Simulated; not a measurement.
## Computed properties of ZrS2

ZrS2:
```cif
data_S2Zr
_chemical_formula_sum 'Zr1 S2'
_space_group_name_H-M_alt 'P 1'
_space_group_IT_number 1
_cell_length_a 3.68035
_cell_length_b 3.68035
_cell_length_c 5.93347
_cell_angle_alpha 90.000
_cell_angle_beta 90.000
_cell_angle_gamma 120.000
loop_
_space_group_symop_operation_xyz
  'x, y, z'
loop_
_atom_site_label
_atom_site_type_symbol
_atom_site_fract_x
_atom_site_fract_y
_atom_site_fract_z
_atom_site_occupancy
Zr1 Zr 0.00000 0.00000 0.00000 1
S1 S 0.33333 0.66667 0.24241 1
S2 S 0.66667 0.33333 0.75759 1
```

Space group P-3m1 (No. 164), CdI2 type; conventional cell a = b = 3.6804 Å, c = 5.9335 Å, α = β = 90.00°, γ = 120.00°.

Method: r²SCAN+D4 in a plane-wave PAW code. Geometry: relaxed at this level of theory. Other levels are named where they apply.

### Cell and energy

- Volume per atom: 23.20 Å³
- Density: 3.71 g/cm³
- Formation energy from the elements (no fitted shifts): -1.81 eV/atom

### Electronic structure

Band gap: 1.26 eV (indirect)
Valence-band maximum: on the K–Γ line, 83 % of the way from K
Conduction-band minimum: at L (3 equivalent valleys)
Smallest direct gap on the standard path: 1.88 eV
Electron effective mass: 0.33, 1.0, 2.7 mₑ (principal values)
Electron effective mass with spin–orbit coupling: 0.33, 1.0, 2.7 mₑ (principal values)
Hole effective mass with spin–orbit coupling: 0.35, 1.5, 26 mₑ (principal values)
HSE06 gap on the r²SCAN+D4 cell: 1.75 eV
Gap with spin–orbit coupling: 1.25 eV

### Mechanics

* **Bulk modulus (Birch–Murnaghan fit)**: 23.3 GPa
* **Pressure derivative B′**: 12.7

### Charges

- Bader charges: Zr +2.20, S -1.10 e

Measured values beside these (the calculation is for a static lattice, so differences also hold thermal and zero-point effects unless the basis says static lattice):

| quantity | measured | r²SCAN+D4 | basis and source |
|---|---|---|---|
| gap (eV) | 1.70 | 1.26 (1.25 with spin–orbit coupling); HSE06 1.75 | fundamental, indirect; temperature not stated; as given in Miłosz Rybak, Tomasz Woźniak, Magdalena Birowska et al., Nanomaterials (2022), arXiv:2210.12074 |
| a (Å) | 3.662 | 3.680 | temperature not stated; as given in Torbjörn Björkman, The Journal of Chemical Physics (2014), arXiv:1406.2436 |
| c (Å) | 5.805 | 5.933 | temperature not stated; as given in Torbjörn Björkman, The Journal of Chemical Physics (2014), arXiv:1406.2436 |
| ΔH_f (eV/atom) | -1.96 | -1.81 | room temperature; 298 K; as given in Yubo Zhang, Daniil A. Kitchaev, Julia Yang et al., npj Computational Materials (2018), doi:10.1038/s41524-018-0065-z |

Symmetry was held in the r²SCAN+D4 relaxation. The run is not spin-polarised. The references are the lowest solids computed at this level, not always the standard phases. Scalar-relativistic: spin–orbit coupling is off unless named, which matters more the heavier the elements.

Potentials: the later of the program's two PAW sets.
